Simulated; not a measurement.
# 1T (CdI2-type) ZrS₂

The numbers are results of PBE (plane waves, PAW), not measurements.

Numerical settings: plane-wave cutoff 500 eV, 12×12×6 k mesh (along the axes of the cell as run), gaussian smearing 0.02 eV, scalar-relativistic PAW data made under PBE.

Cell (relaxed at this level):

```cif
data_S2Zr
_chemical_formula_sum 'Zr1 S2'
_space_group_name_H-M_alt 'P 1'
_space_group_IT_number 1
_cell_length_a 3.68515
_cell_length_b 3.68515
_cell_length_c 6.72939
_cell_angle_alpha 90.000
_cell_angle_beta 90.000
_cell_angle_gamma 120.000
loop_
_space_group_symop_operation_xyz
  'x, y, z'
loop_
_atom_site_label
_atom_site_type_symbol
_atom_site_fract_x
_atom_site_fract_y
_atom_site_fract_z
_atom_site_occupancy
Zr1 Zr 0.00000 0.00000 0.00000 1
S1 S 0.33333 0.66667 0.21522 1
S2 S 0.66667 0.33333 0.78478 1
```

```json
{
 "band_gap": "1.13 eV (on the SCF k mesh)"
}
```

Measured, for comparison: band gap 1.7 eV (temperature not stated, no zero-point or thermal correction, fundamental, indirect, our sources range from 1.68 to 1.78; as tabulated in Rybak et al. (2022), arXiv:2210.12074).

Note: the cell comes from a level without a dispersion term, which matters for the spacing of layers, chains or molecules; the cell has widely spaced layers and the level no dispersion term, so their spacing and the moduli can rest on weak binding.

Spin–orbit coupling is not included.

The computed numbers hold no vibrational or temperature effects.
